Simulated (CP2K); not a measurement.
# SVWN5/6-31G(d) (spherical functions) run of C5H6 (cyclopentadiene)

Aim: the vertical singlet–triplet gap of C5H6 (cyclopentadiene) at SVWN5/6-31G* (spherical functions), from 2 runs. 

Program for the calculation: CP2K 2026.2.

**The experiment to reproduce.**

NIST CCCBDB quotes, for the gas: dipole moment 0.42 D.

How close the calculation comes is told below.

### Step 1. The system as given

The species is C5H6 (11 atoms), meant as a singlet with charge 0. As SMILES, `C1=CCC=C1`. The coordinates come from a PBE0-D4/def2-TZVP relaxation.

Bond lengths: C1–C2 1.342 Å, C2–C3 1.493 Å, C3–C4 1.493 Å, C1–C5 1.460 Å, C4–C5 1.342 Å, C1–H6 1.082 Å, C2–H7 1.081 Å, C3–H8 1.098 Å, C3–H9 1.098 Å, C4–H10 1.081 Å, C5–H11 1.082 Å. Some angles: C1–C2–C3 109.1°, C2–C1–C5 109.2°, C2–C3–C4 103.4°, C3–C4–C5 109.1°, C1–C5–C4 109.2°, C1–C2–H7 126.8°, C3–C2–H7 124.1°, C2–C1–H6 126.1°, C5–C1–H6 124.7°, C2–C3–H8 112.0°.

### Step 2. A single-point energy at SVWN5/6-31G(d) (spherical functions)

run.inp

```
&GLOBAL
    PROJECT_NAME run
    RUN_TYPE ENERGY
    PRINT_LEVEL MEDIUM
&END GLOBAL

&FORCE_EVAL
    METHOD QUICKSTEP
    &DFT
        BASIS_SET_FILE_NAME ./6_31gs.basis
        POTENTIAL_FILE_NAME POTENTIAL
        &QS
            METHOD GAPW
            EPS_DEFAULT 1.0E-10
        &END QS
        &MGRID
            CUTOFF 280
            REL_CUTOFF 50
            NGRIDS 4
        &END MGRID
        &POISSON
            PERIODIC NONE
            POISSON_SOLVER MULTIPOLE
        &END POISSON
        &SCF
            SCF_GUESS ATOMIC
            EPS_SCF 1.0E-07
            MAX_SCF 150
            ADDED_MOS 3
            &DIAGONALIZATION
                ALGORITHM STANDARD
            &END DIAGONALIZATION
            &MIXING
                METHOD DIRECT_P_MIXING
                ALPHA 0.4
            &END MIXING
        &END SCF
        &XC
            &XC_FUNCTIONAL
                &LDA_X
                &END LDA_X
                &LDA_C_VWN
                &END LDA_C_VWN
            &END XC_FUNCTIONAL
        &END XC
        &PRINT
            &MOMENTS
                PERIODIC F
                REFERENCE COM
                MAX_MOMENT 1
            &END MOMENTS
            &MO ON
                ENERGIES T
                OCCUPATION_NUMBERS T
                NDIGITS 6
                &EACH
                    QS_SCF 0
                &END EACH
                ADD_LAST NUMERIC
            &END MO
            &LOWDIN ON
            &END LOWDIN
            &HIRSHFELD OFF
            &END HIRSHFELD
            &MO_MOLDEN ON
                NDIGITS 8
            &END MO_MOLDEN
        &END PRINT
    &END DFT
    &SUBSYS
        &CELL
            ABC 11.1 9.3 11.2
            PERIODIC NONE
        &END CELL
        &COORD
            C     -1.190900     0.435600    -0.253200
            C     -0.728000     0.015400     0.934400
            C      0.696000    -0.404800     0.781800
            C      0.975900    -0.162000    -0.664000
            C     -0.129400     0.325400    -1.248800
            H     -2.189500     0.800700    -0.455900
            H     -1.275300    -0.023600     1.866100
            H      0.845500    -1.456900     1.058000
            H      1.366100     0.173100     1.432000
            H      1.927600    -0.357200    -1.138600
            H     -0.232600     0.597500    -2.291400
        &END COORD
        &TOPOLOGY
            &CENTER_COORDINATES
            &END CENTER_COORDINATES
        &END TOPOLOGY
        &KIND C
            BASIS_SET 6-31Gs
            POTENTIAL ALL
            LEBEDEV_GRID 194
            RADIAL_GRID 100
        &END KIND
        &KIND H
            BASIS_SET 6-31Gs
            POTENTIAL ALL
            LEBEDEV_GRID 194
            RADIAL_GRID 100
        &END KIND
    &END SUBSYS
&END FORCE_EVAL
```

On the command line:

```console
OMP_NUM_THREADS=1 cp2k.psmp -i run.inp -o run.out
```

Standard output:

```text
CP2K| version string:                                       CP2K version 2026.2
[...]
 GLOBAL| Method name                                                        CP2K
[...]
 GLOBAL| Run type                                                         ENERGY
[...]
 DFT| Spin restricted Kohn-Sham (RKS) calculation                            RKS
 DFT| Multiplicity                                                             1
[...]
 DFT| Charge                                                                   0
[...]
 FUNCTIONAL| LDA_X:
[...]
 FUNCTIONAL| LDA_C_VWN:
[...]
 QS| Method:                                                                GAPW
[...]
 QS| Density cutoff [a.u.]:                                                140.0
[...]
 QS| Relative density cutoff [a.u.]:                                        25.0
[...]
                             - Atoms:                                         11
[...]
                             - Spherical basis functions:                     82
[...]
 Number of electrons:                                                         36
[...]
     1 P_Mix/Diag. 0.40E+00    0.5     0.51147197      -193.2396657665 -1.93E+02
[...]
    15 DIIS/Diag.  0.19E-06    0.5     0.00000007      -192.2736355736  2.84E-14
  *** SCF run converged in    15 steps ***
[...]
  Overlap energy of the core charge distribution:               0.00001408396343
  Self energy of the core charge distribution:               -154.02657684847242
  Core Hamiltonian energy:                                    -33.53903667033649
  Hartree energy:                                              62.67023670513327
  Exchange-correlation energy:                                -11.47670468110244
[...]
                     Mulliken Population Analysis
 #  Atom  Element  Kind  Atomic population                           Net charge
       1     C        1          6.128351                             -0.128351
       2     C        1          6.149552                             -0.149552
       3     C        1          6.427976                             -0.427976
       4     C        1          6.149481                             -0.149481
       5     C        1          6.128321                             -0.128321
       6     H        2          0.857098                              0.142902
       7     H        2          0.853345                              0.146655
       8     H        2          0.797086                              0.202914
       9     H        2          0.798384                              0.201616
      10     H        2          0.853207                              0.146793
      11     H        2          0.857200                              0.142800
 # Total charge                             36.000000                  0.000000
[...]
  Dipole moment [Debye]
    X=  0.3546574E+00 Y= -0.2101849E+00 Z=  0.3998240E+00  Total=      0.5742985
 ENERGY| Total FORCE_EVAL ( QS ) energy [hartree]           -192.273635573644754
[...]
```

Run time: 8.4 s. Hardware: 1 thread of Arm Neoverse V2, shared host; peak memory 0.61 GiB.

### Step 3. The triplet, same level

molecule.xyz

```xyz
11

C     -1.190900     0.435600    -0.253200
C     -0.728000     0.015400     0.934400
C      0.696000    -0.404800     0.781800
C      0.975900    -0.162000    -0.664000
C     -0.129400     0.325400    -1.248800
H     -2.189500     0.800700    -0.455900
H     -1.275300    -0.023600     1.866100
H      0.845500    -1.456900     1.058000
H      1.366100     0.173100     1.432000
H      1.927600    -0.357200    -1.138600
H     -0.232600     0.597500    -2.291400
```

molecule.inp

```
&GLOBAL
  PROJECT molecule
  RUN_TYPE ENERGY
  PRINT_LEVEL MEDIUM
&END GLOBAL

&FORCE_EVAL
  METHOD QUICKSTEP
  &DFT
    BASIS_SET_FILE_NAME ./6_31gs.basis
    POTENTIAL_FILE_NAME POTENTIAL
    MULTIPLICITY 3
    UNRESTRICTED_KOHN_SHAM T
    &QS
      METHOD GAPW
      EPS_DEFAULT 1.0E-10
    &END QS
    &MGRID
      CUTOFF 280
      REL_CUTOFF 50
      NGRIDS 4
    &END MGRID
    &POISSON
      PERIODIC NONE
      POISSON_SOLVER MULTIPOLE
    &END POISSON
    &SCF
      SCF_GUESS ATOMIC
      EPS_SCF 1.0E-06
      MAX_SCF 50
      &OT
        MINIMIZER CG
        PRECONDITIONER FULL_ALL
      &END OT
      &OUTER_SCF
        EPS_SCF 1.0E-06
        MAX_SCF 10
      &END OUTER_SCF
    &END SCF
    &XC
      &XC_FUNCTIONAL
        &LDA_X
        &END LDA_X
        &LDA_C_VWN
        &END LDA_C_VWN
      &END XC_FUNCTIONAL
    &END XC
    &PRINT
      &MOMENTS
        PERIODIC F
        REFERENCE COM
        MAX_MOMENT 1
      &END MOMENTS
      &MO_CUBES
        NLUMO 1
        NHOMO -1
        WRITE_CUBE F
      &END MO_CUBES
      &LOWDIN ON
      &END LOWDIN
      &HIRSHFELD OFF
      &END HIRSHFELD
    &END PRINT
  &END DFT
  &SUBSYS
    &CELL
      ABC 11.1 9.3 11.2
      PERIODIC NONE
    &END CELL
    &TOPOLOGY
      COORD_FILE_NAME molecule.xyz
      COORD_FILE_FORMAT XYZ
      &CENTER_COORDINATES
      &END CENTER_COORDINATES
    &END TOPOLOGY
    &KIND C
      BASIS_SET 6-31Gs
      POTENTIAL ALL
      LEBEDEV_GRID 194
      RADIAL_GRID 100
    &END KIND
    &KIND H
      BASIS_SET 6-31Gs
      POTENTIAL ALL
      LEBEDEV_GRID 194
      RADIAL_GRID 100
    &END KIND
  &END SUBSYS
&END FORCE_EVAL
```

On the command line:

```console
OMP_NUM_THREADS=1 cp2k.psmp -i molecule.inp > molecule.out 2>&1
```

Standard output:

```text
CP2K| version string:                                       CP2K version 2026.2
[...]
 GLOBAL| Method name                                                        CP2K
[...]
 GLOBAL| Run type                                                         ENERGY
[...]
 DFT| Spin unrestricted (spin-polarized) Kohn-Sham calculation               UKS
 DFT| Multiplicity                                                             3
[...]
 DFT| Charge                                                                   0
[...]
 FUNCTIONAL| LDA_X:
[...]
 FUNCTIONAL| LDA_C_VWN:
[...]
 QS| Method:                                                                GAPW
[...]
 QS| Density cutoff [a.u.]:                                                140.0
[...]
 QS| Relative density cutoff [a.u.]:                                        25.0
[...]
                             - Atoms:                                         11
[...]
                             - Spherical basis functions:                     82
[...]
 Number of electrons:                                                         19
[...]
     1 OT CG       0.15E+00    0.8     0.11393274      -183.6086562624 -1.84E+02
[...]
    45 OT CG       0.61E+00    0.9     0.00000087      -192.1467215416 -1.23E-09
  *** SCF run converged in    45 steps ***
[...]
  Overlap energy of the core charge distribution:               0.00001408396343
  Self energy of the core charge distribution:               -154.02657684847242
  Core Hamiltonian energy:                                    -33.32466274458191
  Hartree energy:                                              62.59150678243858
  Exchange-correlation energy:                                -11.50258042936327
[...]
                     Mulliken Population Analysis
 #  Atom  Element  Kind  Atomic population (alpha,beta) Net charge  Spin moment
       1     C        1         3.201164     2.925996    -0.127159     0.275168
       2     C        1         3.451810     2.695122    -0.146932     0.756688
       3     C        1         3.155124     3.236767    -0.391890    -0.081643
       4     C        1         3.451751     2.695126    -0.146877     0.756624
       5     C        1         3.201121     2.926010    -0.127131     0.275112
       6     H        2         0.418027     0.433802     0.148171    -0.015776
       7     H        2         0.405509     0.440734     0.153757    -0.035225
       8     H        2         0.445622     0.385648     0.168729     0.059974
       9     H        2         0.446343     0.386266     0.167391     0.060077
      10     H        2         0.405451     0.440672     0.153877    -0.035221
      11     H        2         0.418079     0.433857     0.148064    -0.015778
 # Total charge and spin       19.000000    17.000000    -0.000000     2.000000
[...]
  Dipole moment [Debye]
    X=  0.2784804E-01 Y= -0.2084476E-01 Z=  0.3064021E-01  Total=      0.0463556
[...]
 HOMO - LUMO gap [eV] :    2.155359
 ENERGY| Total FORCE_EVAL ( QS ) energy [hartree]           -192.146721541612493
[...]
```

Wall time 68 s (1 thread of Arm Neoverse V2, shared host); peak memory 0.66 GiB.

### Step 4. Outcome

Level: SVWN5/6-31G* (spherical functions).

| quantity | value |
| --- | --- |
| singlet: total energy | -192.27364 Eh |
| singlet: dipole moment | 0.57 D |
| singlet: HOMO energy | -5.09 eV |
| singlet: LUMO energy | -1.15 eV |
| singlet: HOMO–LUMO gap | 3.95 eV |
| triplet: total energy | -192.14672 Eh |
| triplet: dipole moment | 0.05 D |
| triplet: HOMO energy (highest over α and β) | -1.79 eV |
| triplet: ⟨S²⟩ | 2.003 |
| vertical energy of the triplet above the singlet | 3.454 eV |

In words: At this shape the triplet lies 3.45 eV (333 kJ/mol) above the singlet. At SVWN5/6-31G*: The measured dipole moment is 0.42 D (NIST CCCBDB); the computed value is 0.15 D (37 %) too high.
